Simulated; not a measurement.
# CHOSi (doublet): trial inputs and their diagnosis

3 inputs are run for CHOSi (doublet) as typed; the log has to tell whether the result can be used and what must change.

Method: the settings change from run to run; program: unnamed code, Gaussian basis.

17 further runs of the same task are left out: 5 that didn't finish, 12 set aside as unsound or not needed.

### 1 The system

The geometry is a PBE0/def2-TZVP stationary point (not a proven minimum).

4 atoms, charge 0, spin multiplicity 2.

Atoms are counted from 1 here; the program's logs count them from 0.

Bond lengths: O1–C2 1.331 Å, O1–Si3 1.857 Å, C2–Si3 1.748 Å, C2–H4 1.085 Å. Angles: C2–O1–Si3 64.0°, O1–C2–Si3 72.8°, O1–C2–H4 121.1°, Si3–C2–H4 166.2°, O1–Si3–C2 43.2°.

Coordinates:

```xyz
4
charge 0, multiplicity 2
O     0.0000   -0.6689    0.8423
C     0.0000    0.6605    0.7702
Si    0.0000    0.0530   -0.8690
H     0.0000    1.2700    1.6680
```

### 2 Try 1

in.yaml

```yaml
crystal:
  periodic: [false, false, false]
  atoms:
    - {symbol: O, position_ang: [0.000000, -0.668907, 0.842254]}
    - {symbol: C, position_ang: [0.000000, 0.660489, 0.770206]}
    - {symbol: Si, position_ang: [0.000000, 0.053019, -0.869044]}
    - {symbol: H, position_ang: [0.000000, 1.270023, 1.668016]}
basis:
  gaussian: {orbitals: STO-3G, point_charges: [{charge: -0.50, position_ang: [3.936, 0.640, 0.130]}]}
magnetization: {spin_polarized: false, initial_magnetization: 1}
correlation: {method: sc_nevpt2, electrons: outside_noble_gas, active_space: {window: {electrons: 5, orbitals: 3}}}
output: {forces: true}
```

Launch:

```
> dft run in.yaml --threads 1 --pin off --events-out ev --progress --plain --max-ram 2393MiB
```

Standard output:

```text
Functional definition: HF
  name "HF"
  cite "Fock, Z. Phys. 61, 126 (1930) doi:10.1007/BF01340294"
  parent pbe
  exchange = exact_x
  correlation = 0
251 factors; integrals over basis functions are off by at most 2.7e-5 eV
mean field evaluation 1: about -10809.2817 eV, gradient 2.2e1 eV
mean field evaluation 2: about -10809.3673 eV, gradient 2.1e1 eV
mean field evaluation 4: about -10811.3436 eV, gradient 1.7e0 eV
mean field evaluation 8: about -10811.4020 eV, gradient 1.4e-1 eV
mean field evaluation 16: about -10809.9021 eV, gradient 3.9e0 eV
mean field -10811.40108013 eV, -397.3116614638 hartree, gradient 1.4e-6 eV, S^2 0.750000; 1 other end points of the search recorded, 0 dependent functions left out
reference -10811.40108013 eV, -397.3116614638 hartree; 15, 14 occupied and 5, 6 virtual orbitals, 251 factors
state -10811.40108013 eV, -397.3116614638 hartree
state -10811.40108013 eV, -397.3116614638 hartree; corrected -10815.33812578 eV, -397.4563452229 hartree
WARN: 2 active orbitals are nearly empty or full. The corrections depend on them more than the energy does, and are more stable in an active space without them
the calculation of the forces begins
Error: an active orbital is full or empty, and SC-NEVPT2 has no forces then: leave it out of the active space
```

Wall time 0.24 s (1 thread of Arm Neoverse V2, shared host).

What is wrong: The run stopped with an error. It says: «an active orbital is full or empty, and SC-NEVPT2 has no forces then: leave it out of the active space». Cure: drop the forces, or choose an active space whose orbitals are all partly filled.

### 3 Try 2

in.yaml

```yaml
crystal:
  periodic: [false, false, false]
  atoms:
    - {symbol: O, position_ang: [0.000000, -0.668907, 0.842254]}
    - {symbol: C, position_ang: [0.000000, 0.660489, 0.770206]}
    - {symbol: Si, position_ang: [0.000000, 0.053019, -0.869044]}
    - {symbol: H, position_ang: [0.000000, 1.270023, 1.668016]}
basis:
  gaussian: {orbitals: def2-SVP}
magnetization: {spin_polarized: true, initial_magnetization: 2}
hamiltonian: {xc: {name: PBE}}
correlation: {method: bccd_t, electrons: outside_noble_gas}
```

Same command.

Standard output:

```text
Error: a molecule whose nuclei and cores have a total charge of 29 cannot have a net charge of 0 together with 2 unpaired electrons
```

Run time: 0.03 s. Hardware: 1 thread of Arm Neoverse V2, shared host.

Diagnosis: The run was refused. The number of unpaired electrons doesn't fit the electron count. Cure: make charge and initial_magnetization agree.

### 4 Try 3

in.yaml

```yaml
crystal:
  periodic: [false, false, false]
  atoms:
    - {symbol: O, position_ang: [0.000000, -0.668907, 0.842254]}
    - {symbol: C, position_ang: [0.000000, 0.660489, 0.770206]}
    - {symbol: Si, position_ang: [0.000000, 0.053019, -0.869044]}
    - {symbol: H, position_ang: [0.000000, 1.270023, 1.668016]}
basis:
  gaussian: {orbitals: cc-pVDZ}
magnetization: {spin_polarized: false, initial_magnetization: 1}
correlation: {active_space: {ras: {orbitals: [14, 1, 36], electrons: 49, max_holes: 2, max_particles: 2}, fixed_orbitals: true}}
```

Launched as before.

Standard output:

```text
Functional definition: HF
  name "HF"
  cite "Fock, Z. Phys. 61, 126 (1930) doi:10.1007/BF01340294"
  parent pbe
  exchange = exact_x
  correlation = 0
488 factors; integrals over basis functions are off by at most 1.1e-3 eV
mean field evaluation 1: about -10940.8650 eV, gradient 2.7e1 eV
mean field evaluation 2: about -10940.9526 eV, gradient 2.7e1 eV
mean field evaluation 4: about -10942.8484 eV, gradient 3.2e0 eV
mean field evaluation 8: about -10942.8906 eV, gradient 2.4e-1 eV
mean field evaluation 16: about -10941.9356 eV, gradient 8.2e0 eV
mean field evaluation 32: about -10939.1846 eV, gradient 2.3e-1 eV
mean field -10942.89146454 eV, -402.1438439636 hartree, gradient 2.8e-6 eV, S^2 0.750000; 3 other end points of the search recorded, 0 dependent functions left out
reference -10942.89146454 eV, -402.1438439636 hartree; 15, 14 occupied and 36, 37 virtual orbitals, 488 factors
Error: 49 electrons in 51 orbitals form no window around the highest filled level of the reference
```

Wall time 0.51 s (1 thread of Arm Neoverse V2, shared host).

What is wrong: The run stopped with an error. The electron count of the restricted space is wrong. Fix: count the correlated electrons again.

### 5 Summary

| try | level | ended | cause | time |
| --- | --- | --- | --- | --- |
| 1 | NEVPT2(5,3)/STO-3G | stopped by an error | an active orbital is full or empty, and SC-NEVPT2 has no forces then: leave it out of the active space | 0.24 s |
| 2 | BCCD(T)/def2-SVP | refused | the number of unpaired electrons doesn't fit the electron count | 0.03 s |
| 3 | CISD/cc-pVDZ | stopped by an error | the electron count of the restricted space is wrong | 0.51 s |

2 stopped by an error, 1 refused.
